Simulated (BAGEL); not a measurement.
**B3LYP/6-31G(d) (density fitting with qzvpp-jkfit, spherical functions) run of C4H4O (furan)**

Aim: the energy change on altering one bond length of C4H4O (furan) at B3LYP/6-31G* (density fitting with qzvpp-jkfit, spherical functions), from 2 runs. 

The results are computed with BAGEL 1.2.2.

2 further runs of the same task are left out: 2 set aside as unsound or not needed.

**Measured values to compare with.**

From NIST CCCBDB, for the gas: dipole moment 0.66 D.

How close the calculation comes is told below.

## 1. Starting point

C4H4O: 9 atoms, total charge 0, spin state singlet. As SMILES, `c1ccoc1`. The shape is that of a PBE0-D4/def2-TZVP optimisation.

Bond lengths: C1–C2 1.427 Å, C2–C3 1.353 Å, C3–O4 1.351 Å, C1–C5 1.353 Å, O4–C5 1.351 Å, C1–H6 1.078 Å, C2–H7 1.078 Å, C3–H8 1.077 Å, C5–H9 1.077 Å. Some angles: C1–C2–C3 106.0°, C2–C1–C5 106.0°, C2–C3–O4 110.5°, C3–O4–C5 107.0°, C1–C5–O4 110.5°, C1–C2–H7 127.6°, C3–C2–H7 126.5°, C2–C1–H6 127.6°, C5–C1–H6 126.5°, C2–C3–H8 133.4°.

## 2. The energy at B3LYP/6-31G(d) (density fitting with qzvpp-jkfit, spherical functions)

input.json reads:

```json
{ "bagel": [

{
  "title": "molecule",
  "basis": "6-31gs.json",
  "df_basis": "qzvpp-jkfit",
  "angstrom": true,
  "geometry": [
    { "atom": "C", "xyz": [       0.281100,       0.977400,      -0.084000 ] },
    { "atom": "C", "xyz": [       0.817600,      -0.248800,      -0.579600 ] },
    { "atom": "C", "xyz": [      -0.000500,      -1.224800,      -0.122600 ] },
    { "atom": "O", "xyz": [      -1.001000,      -0.697400,       0.616400 ] },
    { "atom": "C", "xyz": [      -0.817300,       0.641100,       0.630900 ] },
    { "atom": "H", "xyz": [       0.663600,       1.973100,      -0.240900 ] },
    { "atom": "H", "xyz": [       1.694300,      -0.382300,      -1.192800 ] },
    { "atom": "H", "xyz": [      -0.006600,      -2.296600,      -0.230700 ] },
    { "atom": "H", "xyz": [      -1.542600,       1.212000,       1.186300 ] }
  ]
},

{ "title": "ks", "xc_func": "b3lyp" },

{ "title": "print", "file": "orbitals.molden", "orbitals": true }

]}
```

The basis set 6-31G* is read from a file made from the Basis Set Exchange's data (not shown).

The run is started by

```console
$ BAGEL_NUM_THREADS=1 BAGEL input.json > input.out
```

The program printed:

```text
* using 1 threads per process

  ===============================================================
  ===============================================================

  *** Geometry ***

  { "atom" : "C", "xyz" : [      0.531202,      1.847018,     -0.158737 ] },
  { "atom" : "C", "xyz" : [      1.545040,     -0.470164,     -1.095285 ] },
  { "atom" : "C", "xyz" : [     -0.000945,     -2.314537,     -0.231680 ] },
  { "atom" : "O", "xyz" : [     -1.891616,     -1.317895,      1.164827 ] },
  { "atom" : "C", "xyz" : [     -1.544473,      1.211503,      1.192228 ] },
  { "atom" : "H", "xyz" : [      1.254022,      3.728619,     -0.455235 ] },
  { "atom" : "H", "xyz" : [      3.201763,     -0.722442,     -2.254065 ] },
  { "atom" : "H", "xyz" : [     -0.012472,     -4.339945,     -0.435960 ] },
  { "atom" : "H", "xyz" : [     -2.915092,      2.290348,      2.241782 ] },

  Number of auxiliary basis functions:      449

  Since a DF basis is specified, we compute 2- and 3-index integrals:
    o Being stored without compression. Storage requirement is 0.022 GB

  Number of basis functions:       78
  Number of electrons      :       36

    * METHOD: MOLECULE                             0.17

  *** Kohn-Sham DFT ***

    * Removing 18059 points whose weight is below 1.00e-10
    * Grid points: 116095

  === Nuclear Repulsion ===
   161.7916438937

       - DIIS with orbital gradients will be used.

  === KS iteration (b3lyp / 6-31gs.json) ===
      0       -196.81969343          0.18043157           0.27
      1       -182.91989188          0.16731631           0.26
      2       -177.79895607          0.28442906           0.27
      3       -208.00666765          0.17473903           0.27
      4       -219.56151216          0.14791746           0.27
      5       -220.58733844          0.14863507           0.27
      6       -221.18243120          0.14633731           0.27
      7       -190.94174642          0.20160117           0.27
      8       -228.99004584          0.04740135           0.27
      9       -229.67538952          0.03116463           0.28
     10       -229.98941928          0.00803200           0.28
     11       -230.00983788          0.00421692           0.28
     12       -230.01325855          0.00264334           0.28
     13       -230.01589491          0.00021986           0.28
     14       -230.01591480          0.00002922           0.28
     15       -230.01591520          0.00000774           0.28
     16       -230.01591523          0.00000188           0.28
     17       -230.01591523          0.00000186           0.28
     18       -230.01591523          0.00000067           0.28
     19       -230.01591523          0.00000026           0.28
     20       -230.01591523          0.00000007           0.28
     21       -230.01591523          0.00000001           0.28
     22       -230.01591523          0.00000001           0.28
    * SCF iteration converged.

    * Permanent dipole moment:
           (   -0.167465,    -0.114720,     0.102459) a.u.

    * METHOD: KS                                   6.89

    * METHOD: PRINT                                0.01

  ===============================================================
```

Wall time 7.5 s (1 thread of Arm Neoverse V2, shared host); peak memory 0.42 GiB.

## 3. The distorted shape

input.json reads:

```json
{ "bagel": [

{
  "title": "molecule",
  "basis": "6-31gs.json",
  "df_basis": "qzvpp-jkfit",
  "angstrom": "true",
  "geometry": [
    { "atom": "C", "xyz": [       0.643772,       0.691933,      -0.361717 ] },
    { "atom": "C", "xyz": [       1.180272,      -0.534267,      -0.857317 ] },
    { "atom": "C", "xyz": [       0.362172,      -1.510267,      -0.400317 ] },
    { "atom": "O", "xyz": [      -0.638328,      -0.982867,       0.338683 ] },
    { "atom": "C", "xyz": [      -0.454628,       0.355633,       0.353183 ] },
    { "atom": "H", "xyz": [       1.026272,       1.687633,      -0.518617 ] },
    { "atom": "H", "xyz": [       2.056972,      -0.667767,      -1.470517 ] },
    { "atom": "H", "xyz": [       0.356072,      -2.582067,      -0.508417 ] },
    { "atom": "H", "xyz": [      -1.542600,       1.212000,       1.186300 ] }
  ]
},

{ "title": "ks", "xc_func": "b3lyp" },

{ "title": "print", "file": "orbitals.molden", "orbitals": "true" }

]}
```

The basis set 6-31G* is read from a file made from the Basis Set Exchange's data (not shown).

The run is started by

```console
$ BAGEL_NUM_THREADS=1 BAGEL input.json > input.out
```

The program printed:

```text
* using 1 threads per process

  ===============================================================
  ===============================================================

  *** Geometry ***

  { "atom" : "C", "xyz" : [      1.216553,      1.307564,     -0.683546 ] },
  { "atom" : "C", "xyz" : [      2.230391,     -1.009618,     -1.620094 ] },
  { "atom" : "C", "xyz" : [      0.684406,     -2.853991,     -0.756489 ] },
  { "atom" : "O", "xyz" : [     -1.206265,     -1.857349,      0.640018 ] },
  { "atom" : "C", "xyz" : [     -0.859122,      0.672049,      0.667419 ] },
  { "atom" : "H", "xyz" : [      1.939373,      3.189164,     -0.980044 ] },
  { "atom" : "H", "xyz" : [      3.887114,     -1.261897,     -2.778874 ] },
  { "atom" : "H", "xyz" : [      0.672879,     -4.879399,     -0.960769 ] },
  { "atom" : "H", "xyz" : [     -2.915092,      2.290348,      2.241782 ] },

  Number of auxiliary basis functions:      449

  Since a DF basis is specified, we compute 2- and 3-index integrals:
    o Being stored without compression. Storage requirement is 0.022 GB

  Number of basis functions:       78
  Number of electrons      :       36

    * METHOD: MOLECULE                             0.17

  *** Kohn-Sham DFT ***

    * Removing 17507 points whose weight is below 1.00e-10
    * Grid points: 116647

  === Nuclear Repulsion ===
   159.8547914405

       - DIIS with orbital gradients will be used.

  === KS iteration (b3lyp / 6-31gs.json) ===
      0       -196.91232911          0.18073915           0.28
      1       -183.31563127          0.16276503           0.28
      2       -177.88537186          0.25843544           0.28
      3       -209.41709704          0.16706204           0.28
      4       -221.08748323          0.14543996           0.28
      5       -220.94082391          0.14919014           0.28
      6       -219.66429537          0.15224128           0.28
      7       -187.41845228          0.20483098           0.28
      8       -228.07788927          0.06578513           0.28
      9       -229.30740560          0.03995002           0.28
     10       -229.59712109          0.02875411           0.28
     11       -229.86375629          0.01287600           0.27
     12       -229.90042749          0.00911657           0.27
     13       -229.92866387          0.00383213           0.27
     14       -229.93431482          0.00053781           0.29
     15       -229.93441938          0.00029336           0.29
     16       -229.93444529          0.00010144           0.28
     17       -229.93444786          0.00007172           0.28
     18       -229.93444958          0.00003209           0.28
     19       -229.93444986          0.00001514           0.28
     20       -229.93444993          0.00000834           0.27
     21       -229.93444996          0.00000061           0.26
     22       -229.93444996          0.00000027           0.26
     23       -229.93444996          0.00000027           0.26
     24       -229.93444996          0.00000008           0.25
     25       -229.93444996          0.00000003           0.27
     26       -229.93444996          0.00000001           0.28
     27       -229.93444996          0.00000001           0.28
    * SCF iteration converged.

    * Permanent dipole moment:
           (   -0.250978,    -0.041219,     0.167181) a.u.

    * METHOD: KS                                   8.17

    * METHOD: PRINT                                0.01

  ===============================================================
```

It took 8.7 s on 1 thread of Arm Neoverse V2, shared host; peak memory 0.42 GiB.

## 4. Outcome

At B3LYP/6-31G* (density fitting with qzvpp-jkfit, spherical functions):

| quantity | value |
| --- | --- |
| first shape: total energy | -230.01592 Eh |
| first shape: dipole moment | 0.58 D |
| first shape: HOMO energy | -6.11 eV |
| first shape: LUMO energy | 0.63 eV |
| first shape: HOMO–LUMO gap | 6.74 eV |
| distorted shape: total energy | -229.93445 Eh |
| distorted shape: dipole moment | 0.77 D |
| distorted shape: HOMO energy | -6.21 eV |
| distorted shape: LUMO energy | -0.55 eV |
| distorted shape: HOMO–LUMO gap | 5.67 eV |
| energy change with the C5–H9 bond stretched from 1.077 to 1.616 Å | 2.217 eV |

**Reading.** With the C5–H9 bond stretched from 1.077 to 1.616 Å the energy rises by 2.22 eV (214 kJ/mol). The first shape isn't relaxed at this level, so the change isn't measured from a minimum. Experiment gives 0.66 D for the dipole moment (NIST CCCBDB), so the computed value is 0.08 D (12 %) too low.
